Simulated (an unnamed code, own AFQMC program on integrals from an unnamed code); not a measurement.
**BC+ (singlet): quantum Monte Carlo beside coupled cluster at distance B1–C2 = 1.663 Å, cc-pVDZ**

Aim: compute BC+ (singlet) with auxiliary-field quantum Monte Carlo on the same integrals as coupled cluster, and set the energies side by side.

Computed with the unnamed code, Gaussian basis, and an in-house AFQMC program on its integrals; all values are calculated. Level: cc-pVDZ, frozen cores.

Plan: Full CI; PBE (unrestricted); CCSD(T) on RHF; r2SCAN (unrestricted); Full CI; PBE0 (unrestricted); B3LYP (unrestricted); wB97M-V (unrestricted); B2PLYP (unrestricted); CCSDT(Q) on RHF; CCSDTQ on RHF; Phaseless AFQMC, CISD trial on RHF; Phaseless AFQMC, single-determinant trial on RHF; Free-projection AFQMC, CISD trial on RHF; Phaseless AFQMC, CID trial on RHF; Phaseless AFQMC, CISD trial on RHF; UHF; CCSD(T) on UHF; CCSDT(Q) on UHF; CCSDTQ on UHF; Phaseless AFQMC, CISD trial on UHF; Phaseless AFQMC, single-determinant trial on UHF.

8 further runs of the same task are left out: 8 that didn't finish. Runs told in other sessions of the task aren't counted.

### Step 1. The system

The geometry derives from a PBE0/def2-TZVP stationary point (not a proven minimum). One bond is set to the value named and the two fragments are kept rigid.

2 atoms, charge 1, spin multiplicity 1.

Atoms are counted from 1 here; the program's logs count them from 0.

Bond lengths: B1–C2 1.663 Å.

### Step 2. Full CI

File in.yaml:

```yaml
crystal:
  periodic: [false, false, false]
  atoms:
    - {symbol: B, position_ang: [0.000000, 0.000000, 0.000000]}
    - {symbol: C, position_ang: [0.000000, 0.000000, 1.663000]}
basis:
  gaussian: {orbitals: cc-pVDZ}
total_charge: 1
correlation: {method: fci, electrons: outside_noble_gas}
```

Run with:

```
$ dft run in.yaml --threads 1 --pin off --events-out ev --progress --plain --max-ram 24576MiB --backend cuda --devices 0, --max-vram 18GiB
```

The program printed, cut to the lines that bear on the results:

```text
Functional definition: HF
  name "HF"
  cite "Fock, Z. Phys. 61, 126 (1930) doi:10.1007/BF01340294"
  parent pbe
[...]
491 factors; integrals over basis functions are off by at most 2.4e-7 eV
[...]
mean field -1683.45831086 eV, -61.8659518351 hartree, gradient 1.2e-6 eV, S^2 0.000000; 11 other end points of the search recorded, 0 dependent functions left out; unrestricted orbitals would lower it
[...]
unrestricted determinant -1685.91239249 eV, -61.9561376714 hartree, S^2 1.5717
2 core orbitals not correlated: weight in the atoms' cores, before any rotation towards them, 1.000 or more for the frozen orbitals, at most 0.000 for the correlated occupied ones
reference -1682.89364771 eV, -61.8452008472 hartree; 3, 3 occupied and 23, 23 virtual orbitals, 491 factors
state -1689.32093600 eV, -62.0813993350 hartree
Total energy: -1689.32093600 eV, -62.0813993350 hartree
```

It took 2.9 s on 1 × NVIDIA H100 80GB HBM3 with 1 thread of AMD EPYC 7R13 (Zen 3), shared host; peak host memory 1.5 GiB.

From the report: 1,690,944 determinants, symmetry A1.

### Step 3. PBE (unrestricted)

Edit in.yaml of step 2 so:

```diff
@@ -8,2 +8,4 @@
 total_charge: 1
-correlation: {method: fci, electrons: outside_noble_gas}
+magnetization: {spin_polarized: true, initial_magnetization: 0}
+hamiltonian: {xc: {name: PBE}}
+output: {orbitals: {seedname: orbitals}}
```

Run with:

```
$ dft run in.yaml --threads 1 --pin off --events-out ev --progress --plain --max-ram 8192MiB --backend cpu
```

The program printed, cut to the lines that bear on the results:

```text
Functional definition: PBE
  name "PBE"
  cite "Perdew, Burke & Ernzerhof, Phys. Rev. Lett. 77, 3865 (1996) doi:10.1103/PhysRevLett.77.3865"
  parent pbe
[...]
334 factors; their error is unknown
[...]
mean field -1691.63402420 eV, -62.1664037585 hartree, gradient 8.3e-6 eV, S^2 1.272599; 20 other end points of the search recorded, 0 dependent functions left out
reference -1691.63404924 eV, -62.1664046789 hartree; 5, 5 occupied and 23, 23 virtual orbitals, 334 factors
Total energy: -1691.63404924 eV, -62.1664046789 hartree
```

Wall time 2.7 s (1 thread of AMD EPYC 7R13 (Zen 3), shared host); peak memory 1.5 GiB.

From the report: ⟨S²⟩ of the determinant 1.273 (pure singlet: 0.00). The determinant of PBE (⟨S²⟩ 1.27) is far from a pure spin state, so its energy mixes those of several spin states; that is harmless only where they are near-degenerate.

### Step 4. CCSD(T) on RHF

File in.yaml:

```yaml
crystal:
  periodic: [false, false, false]
  atoms:
    - {symbol: B, position_ang: [0.000000, 0.000000, 0.000000]}
    - {symbol: C, position_ang: [0.000000, 0.000000, 1.663000]}
basis:
  gaussian: {orbitals: cc-pVDZ}
total_charge: 1
magnetization: {spin_polarized: false}
correlation: {method: ccsd_t, electrons: outside_noble_gas, hamiltonian_folder: ham}
```

Run with:

```
$ dft run in.yaml --threads 1 --pin off --events-out ev --progress --plain --max-ram 24576MiB --backend cuda --devices 0, --max-vram 18GiB
```

The program printed, cut to the lines that bear on the results:

```text
Functional definition: HF
  name "HF"
  cite "Fock, Z. Phys. 61, 126 (1930) doi:10.1007/BF01340294"
  parent pbe
[...]
268 factors; integrals over basis functions are off by at most 1.0e-3 eV
[...]
mean field -1683.45830926 eV, -61.8659517764 hartree, gradient 1.2e-6 eV, S^2 0.000000; 11 other end points of the search recorded, 0 dependent functions left out; unrestricted orbitals would lower it
[...]
reference -1682.89364291 eV, -61.8452006707 hartree; 3, 3 occupied and 23, 23 virtual orbitals, 268 factors
second order -4.52884217 eV of doubles, -0.00000000 eV of singles
cycle   1  -5.77821487 eV  change    9.5e-7 eV  update   2.5e-6
perturbative correction -0.42627301 eV, -0.0156652442 hartree
WARN: the results are in doubt because among natural orbitals full CI differs from the method by -0.084 eV
Total energy: -1689.09813079 eV, -62.0732113947 hartree
In doubt: among natural orbitals full CI differs from the method by -0.084 eV
```

Run time: 4 s. Hardware: 1 × NVIDIA H100 80GB HBM3 with 1 thread of AMD EPYC 7R13 (Zen 3), shared host; peak host memory 1.5 GiB.

From the report: correlation -6.2045 eV; T1 0.062; largest double amplitude 0.26. Mind the lines of doubt at the end of the log.

This run also writes the integrals to the folder ham.

### Step 5. r2SCAN (unrestricted)

Edit in.yaml of step 4 so:

```diff
@@ -8,3 +8,3 @@
 total_charge: 1
-magnetization: {spin_polarized: false}
-correlation: {method: ccsd_t, electrons: outside_noble_gas, hamiltonian_folder: ham}
+magnetization: {spin_polarized: true, initial_magnetization: 0}
+hamiltonian: {xc: {name: r2SCAN}}
```

Run with:

```
$ dft run in.yaml --threads 1 --pin off --events-out ev --progress --plain --max-ram 8192MiB --backend cpu
```

The program printed, cut to the lines that bear on the results:

```text
Functional definition: r2SCAN
  name "r2SCAN"
  cite "Furness, Kaplan, Ning, Perdew & Sun, J. Phys. Chem. Lett. 11, 8208 (2020) doi:10.1021/acs.jpclett.0c02405"
  cite "Furness, Kaplan, Ning, Perdew & Sun, J. Phys. Chem. Lett. 11, 9248 (2020) doi:10.1021/acs.jpclett.0c03077"
  parent r2scan
[...]
334 factors; their error is unknown
[...]
mean field -1693.16682441 eV, -62.2227331275 hartree, gradient 9.8e-6 eV, S^2 1.558991; 19 other end points of the search recorded, 0 dependent functions left out
reference -1693.16683240 eV, -62.2227334212 hartree; 5, 5 occupied and 23, 23 virtual orbitals, 334 factors
Total energy: -1693.16683240 eV, -62.2227334212 hartree
```

Run time: 6.5 s. Hardware: 1 thread of AMD EPYC 7R13 (Zen 3), shared host; peak memory 1.5 GiB.

From the report: ⟨S²⟩ of the determinant 1.559 (pure singlet: 0.00). The determinant of r2SCAN (⟨S²⟩ 1.56) is far from a pure spin state, so its energy mixes those of several spin states; that is harmless only where they are near-degenerate.

### Step 6. Full CI

File in.yaml:

```yaml
hamiltonian:
  integrals:
    folder: ../ham
correlation: {method: fci}
```

Run with:

```
$ dft run in.yaml --threads 1 --pin off --events-out ev --progress --plain --max-ram 24576MiB --backend cuda --devices 0, --max-vram 18GiB
```

The program printed:

```text
Functional definition: HF
  name "HF"
  cite "Fock, Z. Phys. 61, 126 (1930) doi:10.1007/BF01340294"
  parent pbe
  exchange = exact_x
  correlation = 0
reference -1682.89364291 eV, -61.8452006707 hartree; 3, 3 occupied and 23, 23 virtual orbitals, 268 factors
state -1689.32091842 eV, -62.0813986892 hartree
Total energy: -1689.32091842 eV, -62.0813986892 hartree
```

Run time: 6.5 s. Hardware: 1 × NVIDIA H100 80GB HBM3 with 1 thread of AMD EPYC 7R13 (Zen 3), shared host; peak host memory 1.5 GiB.

From the report: 1,690,944 determinants.

### Step 7. PBE0 (unrestricted)

File in.yaml:

```yaml
crystal:
  periodic: [false, false, false]
  atoms:
    - {symbol: B, position_ang: [0.000000, 0.000000, 0.000000]}
    - {symbol: C, position_ang: [0.000000, 0.000000, 1.663000]}
basis:
  gaussian: {orbitals: cc-pVDZ}
total_charge: 1
magnetization: {spin_polarized: true, initial_magnetization: 0}
hamiltonian: {xc: {name: PBE0}}
output: {orbitals: {seedname: orbitals}}
```

Run with:

```
$ dft run in.yaml --threads 1 --pin off --events-out ev --progress --plain --max-ram 8192MiB --backend cpu
```

The program printed, cut to the lines that bear on the results:

```text
Functional definition: PBE0
  name "PBE0"
  cite "Adamo & Barone, J. Chem. Phys. 110, 6158 (1999) doi:10.1063/1.478522"
  cite "Perdew, Burke & Ernzerhof, Phys. Rev. Lett. 77, 3865 (1996) doi:10.1103/PhysRevLett.77.3865"
  parent pbe
[...]
268 factors; integrals over basis functions are off by at most 1.0e-3 eV
[...]
mean field -1691.77257070 eV, -62.1714952488 hartree, gradient 1.9e-5 eV, S^2 1.397451; 14 other end points of the search recorded, 0 dependent functions left out
reference -1691.77258969 eV, -62.1714959465 hartree; 5, 5 occupied and 23, 23 virtual orbitals, 268 factors
Total energy: -1691.77258969 eV, -62.1714959465 hartree
```

It took 1.4 s on 1 thread of AMD EPYC 7R13 (Zen 3), shared host; peak memory 1.5 GiB.

From the report: ⟨S²⟩ of the determinant 1.397 (pure singlet: 0.00). The determinant of PBE0 (⟨S²⟩ 1.40) is far from a pure spin state, so its energy mixes those of several spin states; that is harmless only where they are near-degenerate.

### Step 8. B3LYP (unrestricted)

Edit in.yaml of step 7 so:

```diff
@@ -9,3 +9,2 @@
 magnetization: {spin_polarized: true, initial_magnetization: 0}
-hamiltonian: {xc: {name: PBE0}}
-output: {orbitals: {seedname: orbitals}}
+hamiltonian: {xc: {name: B3LYP}}
```

Same command.

The program printed, cut to the lines that bear on the results:

```text
Functional definition: B3LYP
  name "B3LYP"
  cite "Stephens, Devlin, Chabalowski & Frisch, J. Phys. Chem. 98, 11623 (1994) doi:10.1021/j100096a001"
  cite "Becke, Phys. Rev. A 38, 3098 (1988) doi:10.1103/PhysRevA.38.3098"
  cite "Lee, Yang & Parr, Phys. Rev. B 37, 785 (1988) doi:10.1103/PhysRevB.37.785"
  cite "Vosko, Wilk & Nusair, Can. J. Phys. 58, 1200 (1980) doi:10.1139/p80-159"
[...]
268 factors; integrals over basis functions are off by at most 1.0e-3 eV
[...]
mean field -1694.22501041 eV, -62.2616207458 hartree, gradient 2.0e-5 eV, S^2 1.289929; 20 other end points of the search recorded, 0 dependent functions left out
reference -1694.22517623 eV, -62.2616268392 hartree; 5, 5 occupied and 23, 23 virtual orbitals, 268 factors
Total energy: -1694.22517623 eV, -62.2616268392 hartree
```

Run time: 2 s. Hardware: 1 thread of AMD EPYC 7R13 (Zen 3), shared host; peak memory 1.5 GiB.

From the report: ⟨S²⟩ of the determinant 1.290 (pure singlet: 0.00). The determinant of B3LYP (⟨S²⟩ 1.29) is far from a pure spin state, so its energy mixes those of several spin states; that is harmless only where they are near-degenerate.

### Step 9. wB97M-V (unrestricted)

Edit in.yaml of step 8 so:

```diff
@@ -9,2 +9,3 @@
 magnetization: {spin_polarized: true, initial_magnetization: 0}
-hamiltonian: {xc: {name: B3LYP}}
+hamiltonian: {xc: {name: wB97M-V}}
+output: {orbitals: {seedname: orbitals}}
```

Same command.

The program printed, cut to the lines that bear on the results:

```text
Functional definition: wB97M-V
  name "wB97M-V"
  cite "Mardirossian & Head-Gordon, J. Chem. Phys. 144, 214110 (2016) doi:10.1063/1.4952647"
  cite "Becke, J. Chem. Phys. 107, 8554 (1997) doi:10.1063/1.475007"
  cite "Vydrov & Van Voorhis, J. Chem. Phys. 133, 244103 (2010) doi:10.1063/1.3521275"
  # Of w^i u^j: cxij and so on, Table III.
[...]
  gx(w, u) = 1 - cx + cx01*u + cx10*w
[...]
268 factors; integrals over basis functions are off by at most 1.0e-3 eV
85 factors; integrals over basis functions are off by at most 3.7e-5 eV
[...]
mean field -1693.41573888 eV, -62.2318805654 hartree, gradient 9.4e-6 eV, S^2 1.043180; 13 other end points of the search recorded, 0 dependent functions left out
reference -1693.41576495 eV, -62.2318815234 hartree; 5, 5 occupied and 23, 23 virtual orbitals, 268 factors
Total energy: -1693.41576495 eV, -62.2318815234 hartree
```

Run time: 4.7 s. Hardware: 1 thread of AMD EPYC 7R13 (Zen 3), shared host; peak memory 1.5 GiB.

From the report: ⟨S²⟩ of the determinant 1.043 (pure singlet: 0.00). The determinant of wB97M-V (⟨S²⟩ 1.04) is far from a pure spin state, so its energy mixes those of several spin states; that is harmless only where they are near-degenerate.

### Step 10. B2PLYP (unrestricted)

Edit in.yaml of step 9 so:

```diff
@@ -9,3 +9,3 @@
 magnetization: {spin_polarized: true, initial_magnetization: 0}
-hamiltonian: {xc: {name: wB97M-V}}
-output: {orbitals: {seedname: orbitals}}
+hamiltonian: {xc: {name: B2PLYP}}
+correlation: {electrons: outside_noble_gas}
```

Same command.

The program printed, cut to the lines that bear on the results:

```text
Functional definition: B2PLYP
  name "B2PLYP"
  cite "Grimme, J. Chem. Phys. 124, 034108 (2006) doi:10.1063/1.2148954"
  cite "Becke, Phys. Rev. A 38, 3098 (1988) doi:10.1103/PhysRevA.38.3098"
  cite "Lee, Yang & Parr, Phys. Rev. B 37, 785 (1988) doi:10.1103/PhysRevB.37.785"
[...]
268 factors; integrals over basis functions are off by at most 1.0e-3 eV
[...]
mean field -1691.44046328 eV, -62.1592905260 hartree, gradient 2.9e-6 eV, S^2 1.389667; 15 other end points of the search recorded, 0 dependent functions left out
2 core orbitals not correlated: weight in the atoms' cores, before any rotation towards them, 1.000 or more for the frozen orbitals, at most 0.000 for the correlated occupied ones
reference -1691.44056865 eV, -62.1592943983 hartree; 3, 3 occupied and 23, 23 virtual orbitals, 268 factors
second order -3.30983958 eV of doubles, -0.00000000 eV of singles
Total energy: -1692.33422534 eV, -62.1921356758 hartree
```

Run time: 2 s. Hardware: 1 thread of AMD EPYC 7R13 (Zen 3), shared host; peak memory 1.5 GiB.

From the report: ⟨S²⟩ of the determinant 1.390 (pure singlet: 0.00). The determinant of B2PLYP (⟨S²⟩ 1.39) is far from a pure spin state, so its energy mixes those of several spin states; that is harmless only where they are near-degenerate.

(Continued in part 2 of 3.)
